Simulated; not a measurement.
# fcc Pt

Computed with HSE06 (plane waves, PAW).

Run with plane-wave cutoff 520 eV, 14×14×14 k mesh, Fermi–Dirac smearing of a width set by the program, scalar-relativistic PAW data made under PBE.

Cell (relaxed at this level):

Space group Fm-3m (No. 225); a = b = c = 3.926 Å, α = β = γ = 90.00°

```
atom  site  symmetry       x       y       z
----  ----  --------  ------  ------  ------
Pt      4a      m-3m  0.0000  0.0000  0.0000
```
(The calculation used a cell of 1 atom; values per cell refer to that cell.)

For fcc Pt, the elastic constant C11 is 329 GPa, the elastic constant C12 comes out as 251 GPa and the elastic constant C44 is 39.5 GPa. The voigt–Reuss–Hill bulk modulus is 277 GPa, the voigt–Reuss–Hill shear modulus (Hill average) is 39.3 GPa and the Young modulus is 113 GPa. The Poisson ratio comes out as 0.432.

Measured, for comparison: elastic constant C11 358 GPa, elastic constant C12 254 GPa, elastic constant C44 77.4 GPa (0 K, low-temperature values given for 0 K; zero-point effects included; as tabulated in Li et al. (2021), arXiv:2102.01972). Computed (rounded) less measured: elastic constant C11 -8 %, elastic constant C12 -1 %, elastic constant C44 -49 %.

Note: hybrids on metals are sensitive to the k mesh, and shear constants of metals also to the smearing. These values come from a single mesh and smearing, so the large difference in C44 (and the low shear modulus) can't be put down to HSE06 alone.

Elastic constants are with the ions relaxed.

Spin–orbit coupling is not included.

Computing time: roughly 60 core-minutes.

The program is an electronic-structure code.
